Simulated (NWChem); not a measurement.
# SCl2O2 (sulfuryl chloride) at r2SCAN/cc-pVDZ

Aim: energy and gradient of SCl2O2 (sulfuryl chloride). 

Program for the calculation: NWChem 7.3.0.

**Experimental background.**

NIST CCCBDB quotes, for the gas: dipole moment 1.81 D.

How close the calculation comes is told below.

### Step 1. The molecule

The species is SCl2O2 (5 atoms), meant as a singlet with charge 0. As SMILES, `O=S(=O)(Cl)Cl`. The coordinates come from a PBE0-D4/def2-TZVP relaxation.

Bond lengths: O1–S2 1.415 Å, S2–O3 1.416 Å, S2–Cl4 2.013 Å, S2–Cl5 2.013 Å. Angles: O1–S2–O3 123.0°, O1–S2–Cl4 107.8°, O1–S2–Cl5 107.8°, O3–S2–Cl4 107.8°, O3–S2–Cl5 107.8°, Cl4–S2–Cl5 100.5°.

### Step 2. Energy and forces at r2SCAN/cc-pVDZ

Input file struct.nw:

```
echo
start struct
memory total 2200 mb

geometry units angstrom noautosym nocenter noautoz
O      0.866100     0.300300    -1.246600
S     -0.068500     0.126800    -0.197800
O     -1.381700     0.653700    -0.241000
Cl    -0.209600    -1.845200     0.179900
Cl     0.793700     0.764400     1.505600
end

basis "ao basis" spherical bse
* library cc-pVDZ
end

dft
xc r2scan
grid xfine
convergence energy 1e-08
iterations 100
mulliken
print medium
end

task dft gradient
```

Command:

```console
nwchem struct.nw > struct.out
```

Log:

```text
============================== echo of input deck ==============================
echo
start struct
memory total 2200 mb

geometry units angstrom noautosym nocenter noautoz
O      0.866100     0.300300    -1.246600
S     -0.068500     0.126800    -0.197800
O     -1.381700     0.653700    -0.241000
Cl    -0.209600    -1.845200     0.179900
Cl     0.793700     0.764400     1.505600
end

basis "ao basis" spherical bse
* library cc-pVDZ
end

dft
xc r2scan
grid xfine
convergence energy 1e-08
iterations 100
mulliken
print medium
end

task dft gradient
================================================================================

             Northwest Computational Chemistry Package (NWChem) 7.3.0
             --------------------------------------------------------

           Job information
           ---------------

    nwchem branch   = 7.3.0
    use scalapack   = T
    input           = struct.nw
    prefix          = struct.
    data base       = ./struct.db
    status          = startup
    nproc           =        1

           Memory information
           ------------------

    heap     =     72089594 doubles =      550.0 Mbytes
    stack    =     72089599 doubles =      550.0 Mbytes
    global   =    144179200 doubles =     1100.0 Mbytes (distinct from heap & stack)
    total    =    288358393 doubles =     2200.0 Mbytes
    verify   = yes
    hardfail = no

           Directory information
           ---------------------

  0 permanent = .
  0 scratch   = .

                                NWChem Input Module
                                -------------------

 Scaling coordinates for geometry "geometry" by  1.889725989
 (inverse scale =  0.529177249)

                             Geometry "geometry" -> ""
                             -------------------------

 Output coordinates in angstroms (scale by  1.889725989 to convert to a.u.)

  No.       Tag          Charge          X              Y              Z
 ---- ---------------- ---------- -------------- -------------- --------------
    1 O                    8.0000     0.86610000     0.30030000    -1.24660000
    2 S                   16.0000    -0.06850000     0.12680000    -0.19780000
    3 O                    8.0000    -1.38170000     0.65370000    -0.24100000
    4 Cl                  17.0000    -0.20960000    -1.84520000     0.17990000
    5 Cl                  17.0000     0.79370000     0.76440000     1.50560000

      Atomic Mass
      -----------

      O                 15.994910
      S                 31.972070
      Cl                34.968850

 Effective nuclear repulsion energy (a.u.)     404.8661714827

            Nuclear Dipole moment (a.u.)
            ----------------------------
        X                 Y               Z
 ---------------- ---------------- ----------------
     8.8985307076   -16.4648045933    25.6774077602

            XYZ format geometry
            -------------------
     5
 geometry
 O                     0.86610000     0.30030000    -1.24660000
 S                    -0.06850000     0.12680000    -0.19780000
 O                    -1.38170000     0.65370000    -0.24100000
 Cl                   -0.20960000    -1.84520000     0.17990000
 Cl                    0.79370000     0.76440000     1.50560000

 ==============================================================================
                                internuclear distances
 ------------------------------------------------------------------------------
       center one      |      center two      | atomic units |  angstroms
 ------------------------------------------------------------------------------
    2 S                |   1 O                |     2.67485  |     1.41547
    3 O                |   2 S                |     2.67514  |     1.41562
    4 Cl               |   2 S                |     3.80363  |     2.01280
    5 Cl               |   2 S                |     3.80370  |     2.01283
 ------------------------------------------------------------------------------
                         number of included internuclear distances:          4
 ==============================================================================

 ==============================================================================
                                 internuclear angles
 ------------------------------------------------------------------------------
        center 1       |       center 2       |       center 3       |  degrees
 ------------------------------------------------------------------------------
    1 O                |   2 S                |   3 O                |   122.97
    1 O                |   2 S                |   4 Cl               |   107.78
    1 O                |   2 S                |   5 Cl               |   107.78
    3 O                |   2 S                |   4 Cl               |   107.78
    3 O                |   2 S                |   5 Cl               |   107.78
    4 Cl               |   2 S                |   5 Cl               |   100.46
 ------------------------------------------------------------------------------
                            number of included internuclear angles:          6
 ==============================================================================

 Summary of "ao basis" -> "" (spherical)
 ------------------------------------------------------------------------------
       Tag                 Description            Shells   Functions and Types
 ---------------- ------------------------------  ------  ---------------------
 *                          cc-pVDZ                   on all atoms

[... 25 lines left out ...]
  convergence criterion.
[... 1 line left out ...]
  convergence criterion.
[... 15 lines left out ...]
          Convergence on energy requested:  1.00D-08
          Convergence on density requested:  1.00D-05
          Convergence on gradient requested:  5.00D-04
[... 19 lines left out ...]
          Spatial weights used:  Erf1
[... 1 line left out ...]
          Convergence Information
[... 1 line left out ...]
          Convergence aids based upon iterative change in
          total energy or number of iterations.
[... 55 lines left out ...]
   convergence    iter        energy       DeltaE   RMS-Dens  Diis-err    time
[... 14 lines left out ...]
         Total DFT energy =    -1468.821824859903
      One electron energy =    -2831.300257817385
           Coulomb energy =     1057.000090403016
    Exchange-Corr. energy =      -99.387828928202
 Nuclear repulsion energy =      404.866171482669
[... 5 lines left out ...]
                       DFT Final Molecular Orbital Analysis
[... 570 lines left out ...]
     ---------------------------------------------
      Total Density - Mulliken Population Analysis
     ---------------------------------------------

    Atom       Charge   Shell Charges
 -----------   ------   -------------------------------------------------------
    1 O    8     8.32   2.01  0.87  0.96  2.79  1.67  0.02
    2 S   16    15.23   2.00  2.02  0.96  0.36  6.00  2.16  0.82  0.90
    3 O    8     8.32   2.01  0.87  0.96  2.79  1.67  0.02
    4 Cl  17    17.07   2.00  2.02  0.96  0.97  6.00  3.07  2.01  0.04
    5 Cl  17    17.07   2.00  2.02  0.96  0.97  6.00  3.07  2.01  0.04

     -------------------------------------------
      Total Density - Lowdin Population Analysis
     -------------------------------------------

    Atom       Charge   Shell Charges
 -----------   ------   -------------------------------------------------------
    1 O    8     8.30   1.92  0.90  0.81  2.67  1.96  0.03
    2 S   16    15.32   2.00  1.75  0.85  0.51  5.94  1.89  1.23  1.15
    3 O    8     8.30   1.92  0.90  0.81  2.67  1.96  0.03
    4 Cl  17    17.04   2.00  1.79  1.08  0.99  5.97  2.96  2.22  0.04
    5 Cl  17    17.04   2.00  1.79  1.08  0.99  5.97  2.96  2.22  0.04

 center of mass
 --------------
 x =   0.14096415 y =  -0.26082434 z =   0.40676361

 moments of inertia (a.u.)
 ------------------
         881.932750362681         -91.255771160779         -95.736664545124
         -91.255771160779         595.427488128363         -83.225649550174
         -95.736664545124         -83.225649550174         754.344833397572

     Multipole analysis of the density
     ---------------------------------

     L   x y z        total         alpha         beta         nuclear
     -   - - -        -----         -----         ----         -------
     0   0 0 0     -0.000000    -33.000000    -33.000000     66.000000

     1   1 0 0      0.141769     -4.378381     -4.378381      8.898531
[... 8 lines of this table left out ...]
     2   0 0 2    -35.544423   -111.707378   -111.707378    187.870334

            General Information
            -------------------
          SCF calculation type: DFT
          Wavefunction type:  closed shell.
          No. of atoms     :     5
          No. of electrons :    66
           Alpha electrons :    33
            Beta electrons :    33
          Charge           :     0
          Spin multiplicity:     1
          Use of symmetry is: off; symmetry adaption is: off
          Maximum number of iterations: 100
          AO basis - number of functions:    82
                     number of shells:    36
          Convergence on energy requested:  1.00D-08
          Convergence on density requested:  1.00D-05
          Convergence on gradient requested:  5.00D-04

              XC Information
              --------------
                      r^2SCAN Method XC Functional
               r^2SCAN metaGGA Exchange Functional  1.000
                     r^2SCAN Correlation Potential  1.000

             Grid Information
             ----------------
          Grid used for XC integration:  xfine
          Radial quadrature: Mura-Knowles
          Angular quadrature: Lebedev.
          Tag              B.-S. Rad. Rad. Pts. Rad. Cut. Ang. Pts.
          ---              ---------- --------- --------- ---------
          O                   0.60      100           8.0      1454
          S                   1.00      125           8.0      1454
          Cl                  1.00      125          10.0      1454
          Grid pruning is: on
          Number of quadrature shells:   575
          Spatial weights used:  Erf1

          Convergence Information
          -----------------------
          Convergence aids based upon iterative change in
          total energy or number of iterations.
          Levelshifting, if invoked, occurs when the
          HOMO/LUMO gap drops below (HL_TOL):  1.00D-02
          DIIS, if invoked, will attempt to extrapolate
          using up to (NFOCK): 10 stored Fock matrices.

                    Damping( 0%)  Levelshifting(0.5)       DIIS
                  --------------- ------------------- ---------------
          dE  on:    start            ASAP                start
          dE off:    2 iters        100 iters           100 iters

      Screening Tolerance Information
      -------------------------------
          Density screening/tol_rho:  1.00D-11
          AO Gaussian exp screening on grid/accAOfunc:  18
          CD Gaussian exp screening on grid/accCDfunc:  20
          XC Gaussian exp screening on grid/accXCfunc:  20
          Schwarz screening/accCoul:  1.00D-09

                            NWChem DFT Gradient Module
                            --------------------------

  charge          =   0.00
  wavefunction    = closed shell

                         DFT ENERGY GRADIENTS

    atom               coordinates                        gradient
                 x          y          z           x          y          z
   1 O       1.636692   0.567485  -2.355732   -0.043898  -0.006725   0.046467
   2 S      -0.129446   0.239617  -0.373788   -0.006563   0.012454  -0.019585
   3 O      -2.611034   1.235314  -0.455424    0.059779  -0.022971  -0.000014
   4 Cl     -0.396087  -3.486922   0.339962    0.001749   0.025286  -0.004969
   5 Cl      1.499876   1.444507   2.845171   -0.011067  -0.008046  -0.021898

                 ----------------------------------------
                 |  Time  |  1-e(secs)   |  2-e(secs)   |
                 ----------------------------------------
                 |  CPU   |       0.01   |      27.81   |
                 ----------------------------------------
                 |  WALL  |       0.01   |      27.81   |
                 ----------------------------------------

 Task  times  cpu:      157.2s     wall:      157.2s
 Total times  cpu:      157.2s     wall:      157.2s
```

Run time: 2.6 min. Hardware: 1 thread of Intel Xeon Platinum 8259CL at 2.50GHz (Skylake/Cascade Lake), shared host; peak memory 0.13 GiB.

### Step 3. What came out

Level: r2SCAN/cc-pVDZ.

| quantity | value |
| --- | --- |
| total energy | -1468.82182 Eh |
| dipole moment | 1.28 D |
| HOMO energy | -8.53 eV |
| LUMO energy | -3.71 eV |
| HOMO–LUMO gap | 4.82 eV |
| largest force on an atom | 3.305 eV/Å |

What this shows: Mulliken charges run from -0.32 on O1 to +0.77 on S2. The largest force is 3.31 eV/Å: the shape isn't a stationary point for this species at this level. The measured dipole moment is 1.81 D (NIST CCCBDB); the computed value is 0.53 D (29 %) too low.
